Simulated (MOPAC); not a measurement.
Input file for MOPAC: AM1 on C4H6 (SMILES C=CC=C), a point of a torsion scan.

```
AM1 1SCF PRECISE CHARGE=0 THREADS=1
C4H6

C      1.28203020 1     1.12376289 1     0.66553244 1
C      0.49999362 1     0.06496185 1     0.52873900 1
C     -0.50500061 1    -0.06389353 1    -0.52928593 1
C     -0.49943171 1    -1.03860340 1    -1.42442979 1
H      1.16703555 1     1.99473769 1     0.04079180 1
H      2.05124682 1     1.17252010 1     1.41718196 1
H      0.65926461 1    -0.81169021 1     1.14503976 1
H     -1.20876145 1     0.75462353 1    -0.62124992 1
H     -1.21640456 1    -1.08177722 1    -2.22638709 1
H      0.21349478 1    -1.84572244 1    -1.37543517 1
```

It printed:

```
*******************************************************************************
 **                                                                           **
 **                              MOPAC v23.2.5                                **
 **                                                                           **
 *******************************************************************************
 ** MOPAC's Digital Object Identifier: https://doi.org/10.5281/zenodo.6511958 **
 **                                                                           **
 ** Please cite the open-source release paper for use of this MOPAC version:  **
 ** J. E. Moussa and J. J. P. Stewart (2026)                                  **
 ** MOPAC: An open-source semiempirical molecular orbital program             **
 ** J. Open Source Softw., 11(119), 8025, https://doi.org/10.21105/joss.08025 **
 *******************************************************************************

                              AM1 CALCULATION RESULTS

 *******************************************************************************
 *  AM1        - The AM1 Hamiltonian to be used
 *
 *
 *
 *                 CHARGE ON SYSTEM = 0
 *
 *
 *
 *  PRECISE    - TIGHTER CRITERIA TO BE USED
 *  1SCF       - DO 1 SCF AND THEN STOP
 *  THREADS=1  - MULTI-THREADING NOT USED
 *  T=         - A TIME OF 172800.0 SECONDS REQUESTED
 *  DUMP=N     - RESTART FILE WRITTEN EVERY 7200.0 SECONDS REQUESTED
 *******************************************************************************
AM1 1SCF PRECISE CHARGE=0 THREADS=1
 C4H6

   ATOM   CHEMICAL          X               Y               Z
  NUMBER   SYMBOL      (ANGSTROMS)     (ANGSTROMS)     (ANGSTROMS)

     1       C          1.28203020  *   1.12376289  *   0.66553244  *
     2       C          0.49999362  *   0.06496185  *   0.52873900  *
     3       C         -0.50500061  *  -0.06389353  *  -0.52928593  *
     4       C         -0.49943171  *  -1.03860340  *  -1.42442979  *
     5       H          1.16703555  *   1.99473769  *   0.04079180  *
     6       H          2.05124682  *   1.17252010  *   1.41718196  *
     7       H          0.65926461  *  -0.81169021  *   1.14503976  *
     8       H         -1.20876145  *   0.75462353  *  -0.62124992  *
     9       H         -1.21640456  *  -1.08177722  *  -2.22638709  *
    10       H          0.21349478  *  -1.84572244  *  -1.37543517  *



          CARTESIAN COORDINATES

    NO.       ATOM           X           Y           Z

     1         C          1.2820      1.1238      0.6655
     2         C          0.5000      0.0650      0.5287
     3         C         -0.5050     -0.0639     -0.5293
     4         C         -0.4994     -1.0386     -1.4244
     5         H          1.1670      1.9947      0.0408
     6         H          2.0512      1.1725      1.4172
     7         H          0.6593     -0.8117      1.1450
     8         H         -1.2088      0.7546     -0.6212
     9         H         -1.2164     -1.0818     -2.2264
    10         H          0.2135     -1.8457     -1.3754

  H: (AM1): M.J.S. DEWAR ET AL, J. AM. CHEM. SOC. 107 3902-3909 (1985)
  C: (AM1): M.J.S. DEWAR ET AL, J. AM. CHEM. SOC. 107 3902-3909 (1985)

           Empirical Formula: C4 H6  =    10 atoms



      MOLECULAR POINT GROUP   :   C2


      RHF CALCULATION, NO. OF DOUBLY OCCUPIED LEVELS = 11


 -------------------------------------------------------------------------------
 AM1 1SCF PRECISE CHARGE=0 THREADS=1
 C4H6



     1SCF WAS SPECIFIED, SO BFGS WAS NOT USED
     SCF FIELD WAS ACHIEVED


                              AM1 CALCULATION
                                                       MOPAC v23.2.5 Linux




          FINAL HEAT OF FORMATION =         33.19443 KCAL/MOL =     138.88549 KJ/MOL


          COSMO AREA              =        106.59 SQUARE ANGSTROMS
          COSMO VOLUME            =         89.91 CUBIC ANGSTROMS

          IONIZATION POTENTIAL    =          9.755401 EV
          HOMO LUMO ENERGIES (EV) =         -9.755  0.798
          NO. OF FILLED LEVELS    =         11
          MOLECULAR WEIGHT        =         54.0914         POINT GROUP:  C2

          MOLECULAR DIMENSIONS (Angstroms)

            Atom       Atom       Distance
            H     9    H     6     5.38841
            H     8    H    10     2.96861
            H     7    H     5     2.39622


          SCF CALCULATIONS        =          1





   ATOM   CHEMICAL          X               Y               Z
  NUMBER   SYMBOL      (ANGSTROMS)     (ANGSTROMS)     (ANGSTROMS)

     1       C          1.28203020  *   1.12376289  *   0.66553244  *
     2       C          0.49999362  *   0.06496185  *   0.52873900  *
     3       C         -0.50500061  *  -0.06389353  *  -0.52928593  *
     4       C         -0.49943171  *  -1.03860340  *  -1.42442979  *
     5       H          1.16703555  *   1.99473769  *   0.04079180  *
     6       H          2.05124682  *   1.17252010  *   1.41718196  *
     7       H          0.65926461  *  -0.81169021  *   1.14503976  *
     8       H         -1.20876145  *   0.75462353  *  -0.62124992  *
     9       H         -1.21640456  *  -1.08177722  *  -2.22638709  *
    10       H          0.21349478  *  -1.84572244  *  -1.37543517  *

                             CARTESIAN COORDINATES

   1    C        1.282030200     1.123762890     0.665532440
   2    C        0.499993620     0.064961850     0.528739000
   3    C       -0.505000610    -0.063893530    -0.529285930
   4    C       -0.499431710    -1.038603400    -1.424429790
   5    H        1.167035550     1.994737690     0.040791800
   6    H        2.051246820     1.172520100     1.417181960
   7    H        0.659264610    -0.811690210     1.145039760
   8    H       -1.208761450     0.754623530    -0.621249920
   9    H       -1.216404560    -1.081777220    -2.226387090
  10    H        0.213494780    -1.845722440    -1.375435170


           Empirical Formula: C4 H6  =    10 atoms



      MOLECULAR POINT GROUP   :   C2


                  EIGENVALUES
 -36.26527 -31.36553 -23.40783 -20.13253 -15.97496 -15.79283 -14.15504 -13.04708
 -11.82805 -11.08918  -9.75540   0.79819   1.82405   3.87335   4.25760   4.41237
   4.86078   5.02894   5.49505   5.59240   5.72826   5.90177


              NET ATOMIC CHARGES AND DIPOLE CONTRIBUTIONS

  ATOM NO.   TYPE          CHARGE      No. of ELECS.   s-Pop       p-Pop
    1          C          -0.208556        4.2086     1.23684     2.97172
    2          C          -0.136787        4.1368     1.21380     2.92298
    3          C          -0.136784        4.1368     1.21381     2.92298
    4          C          -0.208553        4.2086     1.23684     2.97172
    5          H           0.110250        0.8898     0.88975
    6          H           0.113172        0.8868     0.88683
    7          H           0.121916        0.8781     0.87808
    8          H           0.121919        0.8781     0.87808
    9          H           0.113169        0.8868     0.88683
   10          H           0.110255        0.8897     0.88974
 DIPOLE           X         Y         Z       TOTAL
 POINT-CHG.     0.082     0.009    -0.079     0.115
 HYBRID         0.007     0.001    -0.007     0.010
 SUM            0.090     0.010    -0.086     0.125


          ATOMIC ORBITAL ELECTRON POPULATIONS

     Atom    s        px        py        pz
    1  C   1.23684   0.98235   0.97885   1.01052
    2  C   1.21380   0.95848   0.98482   0.97968
    3  C   1.21381   0.98419   0.98799   0.95079
    4  C   1.23684   1.01154   0.98409   0.97608
    5  H   0.88975
    6  H   0.88683
    7  H   0.87808
    8  H   0.87808
    9  H   0.88683
   10  H   0.88974

 **********************
 *                    *
 * JOB ENDED NORMALLY *
 *                    *
 **********************




 == MOPAC DONE ==
```

The run finished.

Cost: around 0.03 core-seconds (rough).
